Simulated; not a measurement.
# CHAl (singlet): wave-function methods side by side at scale of all distances = 1.127, 6-31G

How much of the correlation energy of CHAl (singlet) does each wave-function method recover here?

Program: an electronic-structure code, Gaussian basis. Level of theory: 6-31G, core rule «outside noble gas», up to 6 orbitals frozen. These are calculated values, not measurements.

Plan: UHF; CCSD(T) on RHF; CCSD(T) on UHF; BCCD(T) on RHF; CISD; CCSDT(Q) on RHF; CCSDT(Q) on UHF; CISDTQ; CCSDTQ on RHF; CCSDTQ on UHF; CASSCF and MRCISD+Q, 2 electrons in 2 orbitals; CASSCF and NEVPT2, 2 electrons in 2 orbitals; CASSCF and MRCISD+Q, 8 electrons in 9 orbitals; CASSCF and NEVPT2, 8 electrons in 9 orbitals; Full CI.

15 further runs of the same task are left out: 1 for a known fault of the program, 11 that didn't finish, 3 set aside as unsound or not needed.

**1. The geometry**

The geometry derives from a PBE0/def2-TZVP stationary point (not a proven minimum). All distances are scaled together.

3 atoms, charge 0, spin multiplicity 1.

Atoms are counted from 1 here; the program's logs count them from 0.

Bond lengths: Al1–C2 2.085 Å, C2–H3 1.235 Å. Angles: Al1–C2–H3 134.6°.

In the tables R marks a restricted determinant and U an unrestricted one; 'valence' is the active space of 8 electrons in 9 orbitals; 'pair' is the active space of 2 electrons in 2 orbitals; energies count from the table's Hartree-Fock row.

**2. UHF**

in.yaml reads:

```yaml
crystal:
  periodic: [false, false, false]
  atoms:
    - {symbol: Al, position_ang: [0.000000, 0.037959, 0.699921]}
    - {symbol: C, position_ang: [0.000000, -0.140772, -1.377903]}
    - {symbol: H, position_ang: [0.000000, 0.661310, -2.316977]}
basis:
  gaussian: {orbitals: 6-31G}
magnetization: {spin_polarized: true, initial_magnetization: 0}
hamiltonian: {xc: hf}
output: {orbitals: {seedname: orbitals}}
```

On the command line:

```sh
$ dft run in.yaml --threads 1 --pin off --events-out ev --progress --plain --max-ram 2393MiB
```

What it wrote:

```text
Functional definition: HF
  name "HF"
  cite "Fock, Z. Phys. 61, 126 (1930) doi:10.1007/BF01340294"
  parent pbe
  exchange = exact_x
  correlation = 0
297 factors; integrals over basis functions are off by at most 2.9e-4 eV
mean field evaluation 1: about -7620.6355 eV, gradient 1.2e1 eV
mean field evaluation 2: about -7620.6361 eV, gradient 1.2e1 eV
mean field evaluation 4: about -7622.4071 eV, gradient 1.8e0 eV
mean field evaluation 8: about -7622.6059 eV, gradient 1.4e-1 eV
mean field evaluation 16: about -7622.6286 eV, gradient 3.4e-1 eV
mean field evaluation 32: about -7622.6412 eV, gradient 2.0e-1 eV
mean field evaluation 64: about -7624.1805 eV, gradient 2.0e-1 eV
mean field evaluation 96: about -7624.0850 eV, gradient 7.1e-1 eV
mean field evaluation 128: about -7624.0627 eV, gradient 6.0e-1 eV
mean field evaluation 160: about -7624.0864 eV, gradient 1.2e0 eV
mean field evaluation 192: about -7621.3560 eV, gradient 6.2e0 eV
mean field evaluation 224: about -7622.6068 eV, gradient 1.1e-2 eV
mean field -7624.20609626 eV, -280.1844061649 hartree, gradient 5.6e-6 eV, S^2 1.132069; 13 other end points of the search recorded, 0 dependent functions left out
reference -7624.20609626 eV, -280.1844061649 hartree; 10, 10 occupied and 14, 14 virtual orbitals, 297 factors
Total energy: -7624.20609626 eV, -280.1844061649 hartree
```

Run time: 0.54 s. Hardware: 1 thread of Arm Neoverse V1, shared host.

From the report: ⟨S²⟩ of the determinant 1.132 (pure singlet: 0.00). The determinant is far from a pure spin state, so its energy mixes those of several spin states (harmless only where they are near-degenerate, as at dissociation).

The unrestricted solution breaks the spin symmetry, so the restricted determinant is unstable here.

**3. CCSD(T) on RHF**

Changes to in.yaml since step 2:

```diff
@@ -8,4 +8,3 @@
   gaussian: {orbitals: 6-31G}
-magnetization: {spin_polarized: true, initial_magnetization: 0}
-hamiltonian: {xc: hf}
-output: {orbitals: {seedname: orbitals}}
+magnetization: {spin_polarized: false}
+correlation: {method: ccsd_t, electrons: outside_noble_gas}
```

Same command.

What it wrote (excerpt; [...] marks lines left out):

```text
Functional definition: HF
  name "HF"
  cite "Fock, Z. Phys. 61, 126 (1930) doi:10.1007/BF01340294"
  parent pbe
[...]
297 factors; integrals over basis functions are off by at most 2.9e-4 eV
[...]
mean field -7622.98842165 eV, -280.1396574485 hartree, gradient 1.4e-6 eV, S^2 0.000000; 8 other end points of the search recorded, 0 dependent functions left out; unrestricted orbitals would lower it
[...]
determinant -7622.98842165 eV, -280.1396574485 hartree, with singles and doubles -7626.35145937 eV, -280.2632468051 hartree
determinant -7622.60684161 eV, -280.1256346406 hartree, with singles and doubles -7626.48725627 eV, -280.2682372491 hartree
determinant -7622.98842165 eV, -280.1396574485 hartree, with singles and doubles -7626.37195342 eV, -280.2639999475 hartree
determinant -7622.60684161 eV, -280.1256346406 hartree, with singles and doubles -7626.52913169 eV, -280.2697761426 hartree
[...]
unrestricted determinant -7624.20609625 eV, -280.1844061648 hartree, S^2 1.1321
6 core orbitals not correlated: weight in the atoms' cores, before any rotation towards them, 1.000 or more for the frozen orbitals, at most 0.000 for the correlated occupied ones
reference -7622.60684161 eV, -280.1256346406 hartree; 4, 4 occupied and 14, 14 virtual orbitals, 297 factors
second order -2.78208588 eV of doubles, -0.00000000 eV of singles
cycle   1  -3.92228992 eV  change    1.7e-7 eV  update   5.2e-6
[...]
cycle   5  -3.92227210 eV  change    2.1e-6 eV  update   1.3e-6
perturbative correction -0.26292774 eV, -0.0096624162 hartree
Total energy: -7626.79204145 eV, -280.2794378978 hartree
```

Wall time 0.93 s (1 thread of Arm Neoverse V1, shared host).

From the report: correlation -4.1852 eV; T1 0.095; largest double amplitude 0.17.

**4. CCSD(T) on UHF**

Changes to in.yaml since step 3:

```diff
@@ -8,3 +8,3 @@
   gaussian: {orbitals: 6-31G}
-magnetization: {spin_polarized: false}
+magnetization: {spin_polarized: true, initial_magnetization: 0}
 correlation: {method: ccsd_t, electrons: outside_noble_gas}
```

Same command.

What it wrote (excerpt; [...] marks lines left out):

```text
Functional definition: HF
  name "HF"
  cite "Fock, Z. Phys. 61, 126 (1930) doi:10.1007/BF01340294"
  parent pbe
[...]
297 factors; integrals over basis functions are off by at most 2.9e-4 eV
[...]
mean field -7624.20609626 eV, -280.1844061649 hartree, gradient 2.4e-6 eV, S^2 1.132070; 24 other end points of the search recorded, 0 dependent functions left out
determinant -7624.20609626 eV, -280.1844061649 hartree, with singles and doubles -7627.38254315 eV, -280.3011384351 hartree
determinant -7624.17598981 eV, -280.1832997736 hartree, with singles and doubles -7627.38816478 eV, -280.3013450263 hartree
determinant -7623.50387029 eV, -280.1585998365 hartree, with singles and doubles -7626.29882384 eV, -280.2613124849 hartree
determinant -7623.47122880 eV, -280.1574002838 hartree, with singles and doubles -7626.28094653 eV, -280.2606555060 hartree
[...]
determinant -7624.20609626 eV, -280.1844061649 hartree, with singles and doubles -7627.52085464 eV, -280.3062212888 hartree
determinant -7624.17598981 eV, -280.1832997736 hartree, with singles and doubles -7627.52672396 eV, -280.3064369822 hartree
determinant -7623.07576256 eV, -280.1428671678 hartree, with singles and doubles -7627.40858027 eV, -280.3020952817 hartree
6 core orbitals not correlated: weight in the atoms' cores, before any rotation towards them, 1.000 or more for the frozen orbitals, at most 0.000 for the correlated occupied ones
reference -7624.17598981 eV, -280.1832997736 hartree; 4, 4 occupied and 14, 14 virtual orbitals, 297 factors
second order -2.20146943 eV of doubles, -0.00000000 eV of singles
cycle   1  -3.35073526 eV  change   -1.1e-6 eV  update   3.7e-6
perturbative correction -0.23523768 eV, -0.0086448253 hartree
WARN: the results are in doubt because among natural orbitals full CI differs from the method by +1.195 eV
Total energy: -7627.76196275 eV, -280.3150818484 hartree
In doubt: among natural orbitals full CI differs from the method by +1.195 eV
```

Wall time 3.5 s (1 thread of Arm Neoverse V1, shared host).

From the report: ⟨S²⟩ of the determinant 1.121 (pure singlet: 0.00); correlation -3.5860 eV; T1 0.040; largest double amplitude 0.19. The determinant is far from a pure spin state, so its energy mixes those of several spin states (harmless only where they are near-degenerate, as at dissociation). The program marks this result as in doubt; its last lines say why.

**5. BCCD(T) on RHF**

Changes to in.yaml since step 4:

```diff
@@ -8,3 +8,3 @@
   gaussian: {orbitals: 6-31G}
-magnetization: {spin_polarized: true, initial_magnetization: 0}
-correlation: {method: ccsd_t, electrons: outside_noble_gas}
+magnetization: {spin_polarized: false}
+correlation: {method: bccd_t, electrons: outside_noble_gas}
```

The command is unchanged.

What it wrote (excerpt; [...] marks lines left out):

```text
Functional definition: HF
  name "HF"
  cite "Fock, Z. Phys. 61, 126 (1930) doi:10.1007/BF01340294"
  parent pbe
[...]
297 factors; integrals over basis functions are off by at most 2.9e-4 eV
[...]
mean field -7622.98842165 eV, -280.1396574485 hartree, gradient 1.4e-6 eV, S^2 0.000000; 8 other end points of the search recorded, 0 dependent functions left out; unrestricted orbitals would lower it
[...]
determinant -7622.98842165 eV, -280.1396574485 hartree, with singles and doubles -7626.35145937 eV, -280.2632468051 hartree
determinant -7622.60684161 eV, -280.1256346406 hartree, with singles and doubles -7626.48725627 eV, -280.2682372491 hartree
determinant -7622.98842165 eV, -280.1396574485 hartree, with singles and doubles -7626.37195342 eV, -280.2639999475 hartree
determinant -7622.60684161 eV, -280.1256346406 hartree, with singles and doubles -7626.52913169 eV, -280.2697761426 hartree
[...]
unrestricted determinant -7624.20609625 eV, -280.1844061648 hartree, S^2 1.1321
6 core orbitals not correlated: weight in the atoms' cores, before any rotation towards them, 1.000 or more for the frozen orbitals, at most 0.000 for the correlated occupied ones
reference -7622.60684161 eV, -280.1256346406 hartree; 4, 4 occupied and 14, 14 virtual orbitals, 297 factors
second order -2.78208588 eV of doubles, -0.00000000 eV of singles
cycle   1  -3.84287014 eV  change    7.9e-2 eV  update   7.7e-2
[...]
cycle  18  -3.83013141 eV  change   -4.3e-6 eV  update   3.6e-6
perturbative correction -0.32698023 eV, -0.0120163019 hartree
WARN: the results are in doubt because among natural orbitals full CI differs from the method by -0.090 eV
Total energy: -7626.76395325 eV, -280.2784056757 hartree
In doubt: among natural orbitals full CI differs from the method by -0.090 eV
```

Wall time 1.1 s (1 thread of Arm Neoverse V1, shared host).

From the report: correlation -4.1571 eV; largest double amplitude 0.17. Mind the lines of doubt at the end of the log.

**6. CISD**

Changes to in.yaml since step 5:

```diff
@@ -8,3 +8,2 @@
   gaussian: {orbitals: 6-31G}
-magnetization: {spin_polarized: false}
-correlation: {method: bccd_t, electrons: outside_noble_gas}
+correlation: {active_space: {ras: {orbitals: [4, 0, 14], electrons: 8, max_holes: 2, max_particles: 2}, fixed_orbitals: true}}
```

The command is unchanged.

What it wrote:

```text
Functional definition: HF
  name "HF"
  cite "Fock, Z. Phys. 61, 126 (1930) doi:10.1007/BF01340294"
  parent pbe
  exchange = exact_x
  correlation = 0
297 factors; integrals over basis functions are off by at most 2.9e-4 eV
mean field evaluation 1: about -7620.6355 eV, gradient 1.8e1 eV
mean field evaluation 2: about -7620.6361 eV, gradient 1.8e1 eV
mean field evaluation 4: about -7622.4071 eV, gradient 2.6e0 eV
mean field evaluation 8: about -7622.6059 eV, gradient 2.0e-1 eV
mean field evaluation 16: about -7622.6414 eV, gradient 3.3e-1 eV
mean field evaluation 32: about -7622.6081 eV, gradient 1.2e-1 eV
mean field evaluation 64: about -7622.9884 eV, gradient 1.4e-6 eV
mean field -7622.98842165 eV, -280.1396574485 hartree, gradient 1.4e-6 eV, S^2 0.000000; 7 other end points of the search recorded, 0 dependent functions left out
reference -7622.98842165 eV, -280.1396574485 hartree; 10, 10 occupied and 14, 14 virtual orbitals, 297 factors
state -7626.10504397 eV, -280.2541912061 hartree
Total energy: -7626.10504397 eV, -280.2541912061 hartree
```

Wall time 0.54 s (1 thread of Arm Neoverse V1, shared host).

From the report: 2,549 determinants.

**7. CCSDT(Q) on RHF**

Changes to in.yaml since step 6:

```diff
@@ -8,2 +8,3 @@
   gaussian: {orbitals: 6-31G}
-correlation: {active_space: {ras: {orbitals: [4, 0, 14], electrons: 8, max_holes: 2, max_particles: 2}, fixed_orbitals: true}}
+magnetization: {spin_polarized: false}
+correlation: {method: ccsdt_q, electrons: outside_noble_gas}
```

Launched as before.

What it wrote (excerpt; [...] marks lines left out):

```text
Functional definition: HF
  name "HF"
  cite "Fock, Z. Phys. 61, 126 (1930) doi:10.1007/BF01340294"
  parent pbe
[...]
508 factors; integrals over basis functions are off by at most 1.2e-7 eV
[...]
mean field -7622.98846705 eV, -280.1396591169 hartree, gradient 1.3e-6 eV, S^2 0.000000; 8 other end points of the search recorded, 0 dependent functions left out; unrestricted orbitals would lower it
[...]
determinant -7622.98846705 eV, -280.1396591169 hartree, with singles and doubles -7626.35151606 eV, -280.2632488886 hartree
determinant -7622.60687560 eV, -280.1256358897 hartree, with singles and doubles -7626.48730049 eV, -280.2682388741 hartree
determinant -7622.98846705 eV, -280.1396591169 hartree, with singles and doubles -7626.37201115 eV, -280.2640020690 hartree
determinant -7622.60687560 eV, -280.1256358897 hartree, with singles and doubles -7626.52917447 eV, -280.2697777147 hartree
[...]
unrestricted determinant -7624.20614639 eV, -280.1844080073 hartree, S^2 1.1321
6 core orbitals not correlated: weight in the atoms' cores, before any rotation towards them, 1.000 or more for the frozen orbitals, at most 0.000 for the correlated occupied ones
reference -7622.60687560 eV, -280.1256358897 hartree; 4, 4 occupied and 14, 14 virtual orbitals, 508 factors
second order -2.78211772 eV of doubles, -0.00000000 eV of singles
cycle   1  -3.23450781 eV  change   -4.5e-1 eV  update   1.2e-1
[...]
cycle  34  -4.24079434 eV  change    6.4e-8 eV  update   1.2e-7
perturbative correction -0.06752086 eV, -0.0024813458 hartree
Total energy: -7626.91519080 eV, -280.2839635529 hartree
```

Wall time 2 s (1 thread of Arm Neoverse V1, shared host).

From the report: correlation -4.3083 eV; T1 0.114; largest double amplitude 0.26.

**8. CCSDT(Q) on UHF**

Changes to in.yaml since step 7:

```diff
@@ -8,3 +8,3 @@
   gaussian: {orbitals: 6-31G}
-magnetization: {spin_polarized: false}
+magnetization: {spin_polarized: true, initial_magnetization: 0}
 correlation: {method: ccsdt_q, electrons: outside_noble_gas}
```

Same command.

What it wrote (excerpt; [...] marks lines left out):

```text
Functional definition: HF
  name "HF"
  cite "Fock, Z. Phys. 61, 126 (1930) doi:10.1007/BF01340294"
  parent pbe
[...]
508 factors; integrals over basis functions are off by at most 1.2e-7 eV
[...]
mean field -7624.20614640 eV, -280.1844080076 hartree, gradient 5.2e-6 eV, S^2 1.132076; 24 other end points of the search recorded, 0 dependent functions left out
determinant -7624.20614640 eV, -280.1844080076 hartree, with singles and doubles -7627.38259440 eV, -280.3011403185 hartree
determinant -7624.17603896 eV, -280.1833015798 hartree, with singles and doubles -7627.38821640 eV, -280.3013469234 hartree
determinant -7623.50392864 eV, -280.1586019810 hartree, with singles and doubles -7626.29886695 eV, -280.2613140695 hartree
determinant -7623.47128445 eV, -280.1574023292 hartree, with singles and doubles -7626.28099492 eV, -280.2606572842 hartree
[...]
determinant -7624.17603896 eV, -280.1833015798 hartree, with singles and doubles -7627.52677433 eV, -280.3064388333 hartree
determinant -7623.07581362 eV, -280.1428690442 hartree, with singles and doubles -7627.40863777 eV, -280.3020973947 hartree
6 core orbitals not correlated: weight in the atoms' cores, before any rotation towards them, 1.000 or more for the frozen orbitals, at most 0.000 for the correlated occupied ones
reference -7624.17603896 eV, -280.1833015798 hartree; 4, 4 occupied and 14, 14 virtual orbitals, 508 factors
second order -2.20149320 eV of doubles, -0.00000000 eV of singles
cycle   1  -2.65384950 eV  change   -4.5e-1 eV  update   9.0e-2
[...]
cycle  37  -3.77793898 eV  change    2.5e-7 eV  update   1.8e-7
perturbative correction -0.03433073 eV, -0.0012616311 hartree
WARN: the results are in doubt because among natural orbitals full CI differs from the method by +1.258 eV
Total energy: -7627.98830868 eV, -280.3233999078 hartree
In doubt: among natural orbitals full CI differs from the method by +1.258 eV
```

It took 7 s on 1 thread of Arm Neoverse V1, shared host.

From the report: ⟨S²⟩ of the determinant 1.121 (pure singlet: 0.00); correlation -3.8123 eV; T1 0.045; largest double amplitude 0.33. The determinant is far from a pure spin state, so its energy mixes those of several spin states (harmless only where they are near-degenerate, as at dissociation). The program marks this result as in doubt; its last lines say why.

**9. CISDTQ**

Changes to in.yaml since step 8:

```diff
@@ -8,3 +8,2 @@
   gaussian: {orbitals: 6-31G}
-magnetization: {spin_polarized: true, initial_magnetization: 0}
-correlation: {method: ccsdt_q, electrons: outside_noble_gas}
+correlation: {active_space: {ras: {orbitals: [4, 0, 14], electrons: 8, max_holes: 4, max_particles: 4}, fixed_orbitals: true}}
```

The command is unchanged.

What it wrote:

```text
Functional definition: HF
  name "HF"
  cite "Fock, Z. Phys. 61, 126 (1930) doi:10.1007/BF01340294"
  parent pbe
  exchange = exact_x
  correlation = 0
297 factors; integrals over basis functions are off by at most 2.9e-4 eV
mean field evaluation 1: about -7620.6355 eV, gradient 1.8e1 eV
mean field evaluation 2: about -7620.6361 eV, gradient 1.8e1 eV
mean field evaluation 4: about -7622.4071 eV, gradient 2.6e0 eV
mean field evaluation 8: about -7622.6059 eV, gradient 2.0e-1 eV
mean field evaluation 16: about -7622.6414 eV, gradient 3.3e-1 eV
mean field evaluation 32: about -7622.6081 eV, gradient 1.2e-1 eV
mean field evaluation 64: about -7622.9884 eV, gradient 1.4e-6 eV
mean field -7622.98842165 eV, -280.1396574485 hartree, gradient 1.4e-6 eV, S^2 0.000000; 7 other end points of the search recorded, 0 dependent functions left out
reference -7622.98842165 eV, -280.1396574485 hartree; 10, 10 occupied and 14, 14 virtual orbitals, 297 factors
state -7626.76490384 eV, -280.2784406093 hartree
Total energy: -7626.76490384 eV, -280.2784406093 hartree
```

Wall time 2.5 s (1 thread of Arm Neoverse V1, shared host).

From the report: 269,499 determinants.

**10. CCSDTQ on RHF**

Changes to in.yaml since step 9:

```diff
@@ -8,2 +8,3 @@
   gaussian: {orbitals: 6-31G}
-correlation: {active_space: {ras: {orbitals: [4, 0, 14], electrons: 8, max_holes: 4, max_particles: 4}, fixed_orbitals: true}}
+magnetization: {spin_polarized: false}
+correlation: {method: ccsdtq, electrons: outside_noble_gas}
```

Same command.

What it wrote (excerpt; [...] marks lines left out):

```text
Functional definition: HF
  name "HF"
  cite "Fock, Z. Phys. 61, 126 (1930) doi:10.1007/BF01340294"
  parent pbe
[...]
508 factors; integrals over basis functions are off by at most 1.2e-7 eV
[...]
mean field -7622.98846705 eV, -280.1396591169 hartree, gradient 1.3e-6 eV, S^2 0.000000; 8 other end points of the search recorded, 0 dependent functions left out; unrestricted orbitals would lower it
[...]
determinant -7622.98846705 eV, -280.1396591169 hartree, with singles and doubles -7626.35151606 eV, -280.2632488886 hartree
determinant -7622.60687560 eV, -280.1256358897 hartree, with singles and doubles -7626.48730049 eV, -280.2682388741 hartree
determinant -7622.98846705 eV, -280.1396591169 hartree, with singles and doubles -7626.37201115 eV, -280.2640020690 hartree
determinant -7622.60687560 eV, -280.1256358897 hartree, with singles and doubles -7626.52917447 eV, -280.2697777147 hartree
[...]
unrestricted determinant -7624.20614639 eV, -280.1844080073 hartree, S^2 1.1321
6 core orbitals not correlated: weight in the atoms' cores, before any rotation towards them, 1.000 or more for the frozen orbitals, at most 0.000 for the correlated occupied ones
reference -7622.60687560 eV, -280.1256358897 hartree; 4, 4 occupied and 14, 14 virtual orbitals, 508 factors
second order -2.78211772 eV of doubles, -0.00000000 eV of singles
cycle   1  -3.23450746 eV  change   -4.5e-1 eV  update   1.2e-1
[...]
cycle  41  -4.27775999 eV  change    2.8e-8 eV  update   1.2e-7
Total energy: -7626.88463559 eV, -280.2828406698 hartree
```

It took 13 s on 1 thread of Arm Neoverse V1, shared host.

From the report: correlation -4.2778 eV; T1 0.116; largest double amplitude 0.27.

[end of part 1 of 2]
